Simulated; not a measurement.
CsBr (CsCl type, Pm-3m), r²SCAN (plane waves, PAW), all energies at zero smearing, with the estimated change up to a 700 eV cutoff added, with one set of potentials and settings (totals compare only within such a set). Cell of 2 atoms (1 Cs, 1 Br): -8482.839 eV.

```csv
element,reference phase,E (eV/atom)
Cs,"Im-3m, 1 atoms in the cell",-5685.9274
Br,"Cmce, 4 atoms in the cell",-2792.8603
```

Formation energy per atom, worked out: (-8482.839 − 1×(-5685.9274) − 1×(-2792.8603))/2 = -2.026 eV/atom (-195 kJ per mol of atoms), at 0 K, without zero-point energy or fitted corrections.

Measured, for comparison: ΔH_f (eV/atom) -2.10 [room temperature; 298 K; as given in Amanda Wang, Ryan Kingsbury, Matthew McDermott et al., Scientific Reports (2021), doi:10.1038/s41598-021-94550-5] against -2.03. The calculation is for a static lattice.

The cell was relaxed with r²SCAN under the symmetry of its start. The references are the lowest solids computed at this level, not always the standard phases. Scalar-relativistic: spin–orbit coupling is off unless named, which matters more the heavier the elements.

Potentials: the later of the program's two PAW sets.
